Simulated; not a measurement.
A calculation on 1T (CdI2-type) HfSe2 returned lattice constant a 3.729 Å, lattice parameter c 6.175 Å.

For reference: lattice constant a 3.748 Å (measured, temperature not stated, not corrected to a static lattice; as tabulated in Björkman (2014), arXiv:1406.2436); lattice parameter c 6.153 Å (measured, temperature not stated, zero-point anharmonic expansion removed (computed with revB86b-DF2); no thermal correction; as tabulated in Björkman (2014), arXiv:1406.2436).

**Question.** Which level of theory produced these numbers?
A. r²SCAN+SOC
B. PBE-D4
C. PBEsol
D. BLYP

**Answer.** B, PBE-D4

The others give: BLYP 3.864 Å, 10.599 Å (the layers hardly bind, so this c is where the relaxation stopped, not a well-defined spacing); PBEsol 3.704 Å, 6.204 Å; r²SCAN+SOC 3.770 Å, 6.461 Å.

Unless a cell is named, each level is at its own relaxed cell (BLYP 45.67, PBE-D4 24.79, PBEsol 24.57, r²SCAN+SOC 26.51 Å³/atom).

Caveats: for a layered or molecular solid the relaxed cell lies over 5 % above the published volume, where the minimum can be shallow (BLYP, r²SCAN+SOC); the cell comes from a level without a dispersion term, which matters for the spacing of layers, chains or molecules (BLYP, PBEsol, r²SCAN+SOC). The program's density-functional and Hartree–Fock values are scalar-relativistic unless marked +SOC, with PAW data made under PBE.
